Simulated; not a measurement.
# N2 (singlet): one geometry, many settings at distance N1–N2 = 1.089 Å

What do other methods and options give for N2 (singlet) at this geometry, and how long do they take?

Computed with an electronic-structure code, Gaussian basis. Level: the settings change from run to run.

10 further runs of the same task are left out: 8 that didn't finish, 2 set aside as unsound or not needed.

## (1) The system

The geometry derives from a PBE0/def2-TZVP stationary point (not a proven minimum). One bond is set to the value named and the two fragments are kept rigid.

2 atoms, charge 0, spin multiplicity 1.

Atoms are counted from 1 here; the program's logs count them from 0.

Bond lengths: N1–N2 1.089 Å.

## (2) CCSD/6-31G

in.yaml reads:

```yaml
crystal:
  periodic: [false, false, false]
  atoms:
    - {symbol: N, position_ang: [0.000000, 0.000000, 0.000000]}
    - {symbol: N, position_ang: [0.000000, 0.000000, 1.089486]}
basis:
  gaussian: {orbitals: 6-31G}
magnetization: {spin_polarized: false}
hamiltonian: {xc: {name: PBE0}}
correlation: {method: ccsd, electrons: all}
output: {forces: true}
```

The run is started by

```bash
$ dft run in.yaml --threads 1 --pin off --events-out ev --progress --plain --max-ram 2393MiB
```

The program printed, cut to the lines that bear on the results:

```text
Functional definition: PBE0
  name "PBE0"
  cite "Adamo & Barone, J. Chem. Phys. 110, 6158 (1999) doi:10.1063/1.478522"
  cite "Perdew, Burke & Ernzerhof, Phys. Rev. Lett. 77, 3865 (1996) doi:10.1103/PhysRevLett.77.3865"
  parent pbe
[...]
268 factors; integrals over basis functions are off by at most 1.3e-4 eV
[...]
mean field -2975.36753845 eV, -109.3427402616 hartree, gradient 6.9e-6 eV, S^2 0.000000; 0 other end points of the search recorded, 0 dependent functions left out
reference -2962.30121975 eV, -108.8625619061 hartree; 7, 7 occupied and 11, 11 virtual orbitals, 268 factors
second order -6.64632864 eV of doubles, -0.14203668 eV of singles
cycle   1  -5.89837353 eV  change    8.8e-1 eV  update   8.2e-2
[...]
cycle   8  -6.27311864 eV  change    1.7e-5 eV  update   4.1e-6
[...]
Total energy: -2968.57433840 eV, -109.0930947642 hartree
Atom 0 at     0.000000     0.000000     0.000000 Å, force     0.000000    -0.000000    -5.870106 eV/Å
Atom 1 at     0.000000     0.000000     1.089486 Å, force     0.000000    -0.000000     5.870107 eV/Å
Dipole moment:     0.000000     0.000000    -0.000000 e Å
```

Wall time 0.36 s (1 thread of Intel Xeon Platinum 8488C, shared host).

From the report: correlation -6.2731 eV; T1 0.005; largest double amplitude 0.11. The orbitals are Kohn-Sham ones, so correlation energy and T1 don't compare with those on Hartree-Fock orbitals.

## (3) CCSD(T)/def2-SVPD

in.yaml reads:

```yaml
crystal:
  periodic: [false, false, false]
  atoms:
    - {symbol: N, position_ang: [0.000000, 0.000000, 0.000000]}
    - {symbol: N, position_ang: [0.000000, 0.000000, 1.089486]}
basis:
  gaussian: {orbitals: def2-SVPD}
magnetization: {spin_polarized: true, initial_magnetization: 0}
hamiltonian: {xc: {name: B3LYP}}
correlation: {method: ccsd_t, electrons: outside_noble_gas}
```

Launched as before.

The program printed, cut to the lines that bear on the results:

```text
Functional definition: B3LYP
  name "B3LYP"
  cite "Stephens, Devlin, Chabalowski & Frisch, J. Phys. Chem. 98, 11623 (1994) doi:10.1021/j100096a001"
  cite "Becke, Phys. Rev. A 38, 3098 (1988) doi:10.1103/PhysRevA.38.3098"
  cite "Lee, Yang & Parr, Phys. Rev. B 37, 785 (1988) doi:10.1103/PhysRevB.37.785"
  cite "Vosko, Wilk & Nusair, Can. J. Phys. 58, 1200 (1980) doi:10.1139/p80-159"
[...]
392 factors; integrals over basis functions are off by at most 7.7e-4 eV
[...]
mean field -2978.12737721 eV, -109.4441624651 hartree, gradient 2.9e-7 eV, S^2 0.000000; 0 other end points of the search recorded, 0 dependent functions left out
2 core orbitals not correlated: weight in the atoms' cores, before any rotation towards them, 1.000 or more for the frozen orbitals, at most 0.000 for the correlated occupied ones
reference -2961.89677603 eV, -108.8476988733 hartree; 5, 5 occupied and 33, 33 virtual orbitals, 392 factors
second order -8.98468022 eV of doubles, -0.20874642 eV of singles
cycle   1  -8.48067213 eV  change    7.0e-1 eV  update   8.3e-2
[...]
cycle   8  -8.89894331 eV  change    1.5e-6 eV  update   6.2e-6
perturbative correction -0.39116946 eV, -0.0143752125 hartree
Total energy: -2971.18688880 eV, -109.1891042205 hartree
```

Run time: 0.76 s. Hardware: 1 thread of Intel Xeon Platinum 8488C, shared host.

From the report: ⟨S²⟩ of the determinant 0.000 (pure singlet: 0.00); correlation -9.2901 eV; T1 0.006; largest double amplitude 0.09. The orbitals are Kohn-Sham ones, so correlation energy and T1 don't compare with those on Hartree-Fock orbitals.

## (4) CASSCF(2,8)/cc-pVDZ

in.yaml reads:

```yaml
crystal:
  periodic: [false, false, false]
  atoms:
    - {symbol: N, position_ang: [0.000000, 0.000000, 0.000000]}
    - {symbol: N, position_ang: [0.000000, 0.000000, 1.089486]}
basis:
  gaussian: {orbitals: cc-pVDZ}
correlation: {active_space: {window: {electrons: 2, orbitals: 8}}}
output: {forces: true}
```

Same command.

The program printed:

```text
Functional definition: HF
  name "HF"
  cite "Fock, Z. Phys. 61, 126 (1930) doi:10.1007/BF01340294"
  parent pbe
  exchange = exact_x
  correlation = 0
274 factors; integrals over basis functions are off by at most 7.4e-4 eV
mean field evaluation 1: about -2964.5526 eV, gradient 9.8e0 eV
mean field evaluation 2: about -2964.5574 eV, gradient 9.8e0 eV
mean field evaluation 4: about -2964.8172 eV, gradient 3.4e-1 eV
mean field evaluation 8: about -2964.8176 eV, gradient 4.9e-5 eV
mean field -2964.81761319 eV, -108.9550376590 hartree, gradient 1.2e-6 eV, S^2 0.000000; 0 other end points of the search recorded, 0 dependent functions left out
reference -2964.81761319 eV, -108.9550376590 hartree; 7, 7 occupied and 21, 21 virtual orbitals, 274 factors
state -2965.82214541 eV, -108.9919535375 hartree
the calculation of the forces begins
Total energy: -2965.82214541 eV, -108.9919535375 hartree
Atom 0 at     0.000000     0.000000     0.000000 Å, force     0.000000     0.000000     0.558402 eV/Å
Atom 1 at     0.000000     0.000000     1.089486 Å, force    -0.000000    -0.000000    -0.558402 eV/Å
Dipole moment:     0.000000    -0.000000     0.000000 e Å
```

Wall time 1.4 s (1 thread of Intel Xeon Platinum 8488C, shared host).

From the report: 64 determinants; active occupations 1.94, 0.06, 0.00, 0.00, 0.00, 0.00, 0.00, 0.00.

## (5) HF/aug-cc-pVDZ

in.yaml reads:

```yaml
crystal:
  periodic: [false, false, false]
  atoms:
    - {symbol: N, position_ang: [0.000000, 0.000000, 0.000000]}
    - {symbol: N, position_ang: [0.000000, 0.000000, 1.089486]}
basis:
  gaussian: {orbitals: aug-cc-pVDZ, point_charges: [{charge: 1.00, position_ang: [4.072, -0.775, -0.396]}]}
magnetization: {spin_polarized: true, initial_magnetization: 0}
hamiltonian: {xc: hf}
scf: {lower_state_search: light}
output: {forces: true, orbitals: {seedname: orbitals}}
```

Launched as before.

The program printed:

```text
Functional definition: HF
  name "HF"
  cite "Fock, Z. Phys. 61, 126 (1930) doi:10.1007/BF01340294"
  parent pbe
  exchange = exact_x
  correlation = 0
462 factors; integrals over basis functions are off by at most 5.6e-4 eV
mean field evaluation 1: about -2964.6916 eV, gradient 7.3e0 eV
mean field evaluation 2: about -2964.6978 eV, gradient 7.3e0 eV
mean field evaluation 4: about -2965.0033 eV, gradient 9.9e-1 eV
mean field evaluation 8: about -2965.0069 eV, gradient 2.1e-5 eV
mean field evaluation 16: about -2964.9811 eV, gradient 4.9e-1 eV
mean field -2965.00691922 eV, -108.9619945276 hartree, gradient 2.4e-5 eV, S^2 0.000000; 0 other end points of the search recorded, 0 dependent functions left out
the calculation of the forces begins
reference -2965.00691922 eV, -108.9619945276 hartree; 7, 7 occupied and 39, 39 virtual orbitals, 462 factors
Total energy: -2965.00691922 eV, -108.9619945276 hartree
Atom 0 at     0.000000     0.000000     0.000000 Å, force     0.043016    -0.008187     1.989003 eV/Å
Atom 1 at     0.000000     0.000000     1.089486 Å, force    -0.023142     0.004405    -1.984744 eV/Å
Dipole moment:    -0.073857     0.014057     0.026170 e Å
```

Wall time 0.33 s (1 thread of Intel Xeon Platinum 8488C, shared host).

From the report: ⟨S²⟩ of the determinant 0.000 (pure singlet: 0.00).

## (6) CISD/STO-3G

in.yaml reads:

```yaml
crystal:
  periodic: [false, false, false]
  atoms:
    - {symbol: N, position_ang: [0.000000, 0.000000, 0.000000]}
    - {symbol: N, position_ang: [0.000000, 0.000000, 1.089486]}
basis:
  gaussian: {orbitals: STO-3G}
correlation: {active_space: {ras: {orbitals: [5, 0, 3], electrons: 10, max_holes: 2, max_particles: 2}, fixed_orbitals: true}}
```

The command is unchanged.

The program printed:

```text
Functional definition: HF
  name "HF"
  cite "Fock, Z. Phys. 61, 126 (1930) doi:10.1007/BF01340294"
  parent pbe
  exchange = exact_x
  correlation = 0
133 factors; integrals over basis functions are off by at most 3.0e-6 eV
mean field evaluation 1: about -2925.0391 eV, gradient 2.8e0 eV
mean field evaluation 2: about -2925.0405 eV, gradient 2.8e0 eV
mean field evaluation 4: about -2925.0432 eV, gradient 1.7e-1 eV
mean field evaluation 8: about -2925.0432 eV, gradient 2.7e-6 eV
mean field -2925.04320544 eV, -107.4933551344 hartree, gradient 2.7e-6 eV, S^2 0.000000; 0 other end points of the search recorded, 0 dependent functions left out
reference -2925.04320544 eV, -107.4933551344 hartree; 7, 7 occupied and 3, 3 virtual orbitals, 133 factors
state -2928.91606762 eV, -107.6356801945 hartree
Total energy: -2928.91606762 eV, -107.6356801945 hartree
```

It took 0.06 s on 1 thread of Intel Xeon Platinum 8488C, shared host.

From the report: 54 determinants.

## (7) HF/aug-cc-pVDZ

in.yaml reads:

```yaml
crystal:
  periodic: [false, false, false]
  atoms:
    - {symbol: N, position_ang: [0.000000, 0.000000, 0.000000]}
    - {symbol: N, position_ang: [0.000000, 0.000000, 1.089486]}
basis:
  gaussian: {orbitals: aug-cc-pVDZ}
magnetization: {spin_polarized: true, initial_magnetization: 0}
hamiltonian: {xc: hf}
output: {forces: true, orbitals: {seedname: orbitals}}
```

Same command.

The program printed:

```text
Functional definition: HF
  name "HF"
  cite "Fock, Z. Phys. 61, 126 (1930) doi:10.1007/BF01340294"
  parent pbe
  exchange = exact_x
  correlation = 0
462 factors; integrals over basis functions are off by at most 5.6e-4 eV
mean field evaluation 1: about -2964.6811 eV, gradient 7.3e0 eV
mean field evaluation 2: about -2964.6872 eV, gradient 7.3e0 eV
mean field evaluation 4: about -2964.9928 eV, gradient 2.7e-1 eV
mean field evaluation 8: about -2964.9932 eV, gradient 3.3e-5 eV
mean field evaluation 16: about -2960.8845 eV, gradient 1.3e1 eV
mean field -2964.99322104 eV, -108.9614911285 hartree, gradient 3.0e-5 eV, S^2 0.000000; 0 other end points of the search recorded, 0 dependent functions left out
the calculation of the forces begins
reference -2964.99322104 eV, -108.9614911285 hartree; 7, 7 occupied and 39, 39 virtual orbitals, 462 factors
Total energy: -2964.99322104 eV, -108.9614911285 hartree
Atom 0 at     0.000000     0.000000     0.000000 Å, force    -0.000000     0.000000     2.077916 eV/Å
Atom 1 at     0.000000     0.000000     1.089486 Å, force     0.000000    -0.000000    -2.077916 eV/Å
Dipole moment:     0.000000    -0.000000     0.000000 e Å
```

It took 0.27 s on 1 thread of Intel Xeon Platinum 8488C, shared host.

From the report: ⟨S²⟩ of the determinant 0.000 (pure singlet: 0.00).

## (8) CCSDTQ on RHF/6-31G

in.yaml reads:

```yaml
crystal:
  periodic: [false, false, false]
  atoms:
    - {symbol: N, position_ang: [0.000000, 0.000000, 0.000000]}
    - {symbol: N, position_ang: [0.000000, 0.000000, 1.089486]}
basis:
  gaussian: {orbitals: 6-31G}
magnetization: {spin_polarized: false}
correlation: {method: ccsdtq, electrons: outside_noble_gas}
```

Launched as before.

The program printed, cut to the lines that bear on the results:

```text
Functional definition: HF
  name "HF"
  cite "Fock, Z. Phys. 61, 126 (1930) doi:10.1007/BF01340294"
  parent pbe
[...]
406 factors; integrals over basis functions are off by at most 2.0e-8 eV
[...]
mean field -2962.44932061 eV, -108.8680045121 hartree, gradient 2.0e-6 eV, S^2 0.000000; 0 other end points of the search recorded, 0 dependent functions left out
2 core orbitals not correlated: weight in the atoms' cores, before any rotation towards them, 1.000 or more for the frozen orbitals, at most 0.000 for the correlated occupied ones
reference -2962.44932061 eV, -108.8680045121 hartree; 5, 5 occupied and 11, 11 virtual orbitals, 406 factors
second order -6.36283524 eV of doubles, -0.00000000 eV of singles
cycle   1  -5.75082472 eV  change    6.1e-1 eV  update   8.9e-2
[...]
cycle  13  -6.33733643 eV  change    2.5e-7 eV  update   3.3e-7
Total energy: -2968.78665704 eV, -109.1008973304 hartree
```

Run time: 3.4 s. Hardware: 1 thread of Intel Xeon Platinum 8488C, shared host.

From the report: correlation -6.3373 eV; T1 0.010; largest double amplitude 0.12.

## (9) CISD/aug-cc-pVDZ

in.yaml reads:

```yaml
crystal:
  periodic: [false, false, false]
  atoms:
    - {symbol: N, position_ang: [0.000000, 0.000000, 0.000000]}
    - {symbol: N, position_ang: [0.000000, 0.000000, 1.089486]}
basis:
  gaussian: {orbitals: aug-cc-pVDZ}
correlation: {active_space: {ras: {orbitals: [5, 0, 39], electrons: 10, max_holes: 2, max_particles: 2}, fixed_orbitals: true}}
output: {forces: true}
```

Launched as before.

The program printed:

```text
Functional definition: HF
  name "HF"
  cite "Fock, Z. Phys. 61, 126 (1930) doi:10.1007/BF01340294"
  parent pbe
  exchange = exact_x
  correlation = 0
462 factors; integrals over basis functions are off by at most 5.6e-4 eV
mean field evaluation 1: about -2964.6811 eV, gradient 1.0e1 eV
mean field evaluation 2: about -2964.6872 eV, gradient 1.0e1 eV
mean field evaluation 4: about -2964.9928 eV, gradient 3.8e-1 eV
mean field evaluation 8: about -2964.9932 eV, gradient 2.7e-5 eV
mean field -2964.99322104 eV, -108.9614911285 hartree, gradient 6.3e-7 eV, S^2 0.000000; 0 other end points of the search recorded, 0 dependent functions left out
reference -2964.99322104 eV, -108.9614911285 hartree; 7, 7 occupied and 39, 39 virtual orbitals, 462 factors
state -2973.03836087 eV, -109.2571445642 hartree
the calculation of the forces begins
Total energy: -2973.03836087 eV, -109.2571445642 hartree
Atom 0 at     0.000000     0.000000     0.000000 Å, force    -0.000000     0.000000    -2.779167 eV/Å
Atom 1 at     0.000000     0.000000     1.089486 Å, force     0.000000    -0.000000     2.779167 eV/Å
Dipole moment:     0.000000    -0.000000     0.000000 e Å
```

Run time: 2.1 s. Hardware: 1 thread of Intel Xeon Platinum 8488C, shared host.

From the report: 7,158 determinants.

## (10) CCSD on UHF/STO-3G

in.yaml reads:

```yaml
crystal:
  periodic: [false, false, false]
  atoms:
    - {symbol: N, position_ang: [0.000000, 0.000000, 0.000000]}
    - {symbol: N, position_ang: [0.000000, 0.000000, 1.089486]}
basis:
  gaussian: {orbitals: STO-3G}
magnetization: {spin_polarized: true, initial_magnetization: 0}
correlation: {method: ccsd, electrons: valence}
```

Same command.

The program printed, cut to the lines that bear on the results:

```text
Functional definition: HF
  name "HF"
  cite "Fock, Z. Phys. 61, 126 (1930) doi:10.1007/BF01340294"
  parent pbe
[...]
133 factors; integrals over basis functions are off by at most 3.0e-6 eV
[...]
mean field -2925.04320544 eV, -107.4933551344 hartree, gradient 1.8e-6 eV, S^2 0.000000; 2 other end points of the search recorded, 0 dependent functions left out
2 core orbitals not correlated: weight in the atoms' cores, before any rotation towards them, 1.000 or more for the frozen orbitals, at most 0.000 for the correlated occupied ones
reference -2925.04320544 eV, -107.4933551344 hartree; 5, 5 occupied and 3, 3 virtual orbitals, 133 factors
second order -4.10187870 eV of doubles, -0.00000000 eV of singles
cycle   1  -3.95071722 eV  change    1.5e-1 eV  update   4.0e-2
[...]
cycle   8  -4.09387047 eV  change   -3.5e-6 eV  update   2.0e-6
Total energy: -2929.13707591 eV, -107.6438020992 hartree
```

It took 0.15 s on 1 thread of Intel Xeon Platinum 8488C, shared host.

From the report: ⟨S²⟩ of the determinant 0.000 (pure singlet: 0.00); correlation -4.0939 eV; T1 0.003; largest double amplitude 0.13.

## (11) The runs in one table

| level | correlated | functions | energy (eV) | time |
| --- | --- | --- | --- | --- |
| CCSD/6-31G (on PBE0 orbitals) | all | 18 | -2968.5743 | 0.36 s |
| CCSD(T)/def2-SVPD (on B3LYP orbitals) | outside noble gas | 40 | -2971.1869 | 0.76 s |
| CASSCF(2,8)/cc-pVDZ |  | 28 | -2965.8221 | 1.4 s |
| HF/aug-cc-pVDZ (beside a point charge) |  | 46 | -2965.0069 | 0.33 s |
| CISD/STO-3G | valence | 10 | -2928.9161 | 0.06 s |
| HF/aug-cc-pVDZ |  | 46 | -2964.9932 | 0.27 s |
| CCSDTQ on RHF/6-31G | outside noble gas | 18 | -2968.7867 | 3.4 s |
| CISD/aug-cc-pVDZ | valence | 46 | -2973.0384 | 2.1 s |
| CCSD on UHF/STO-3G | valence | 10 | -2929.1371 | 0.15 s |

## (12) Results

| quantity | value |
| --- | --- |
| runs | 9 |
| quickest | CISD/STO-3G, 0.06 s |
| slowest | CCSDTQ on RHF/6-31G, 3.4 s |

Total energies in different bases, with other cores or another treatment of relativity can't be set against each other. CCSDTQ on RHF/6-31G took 56 times as long as CISD/STO-3G; the jobs differ in more than the method.
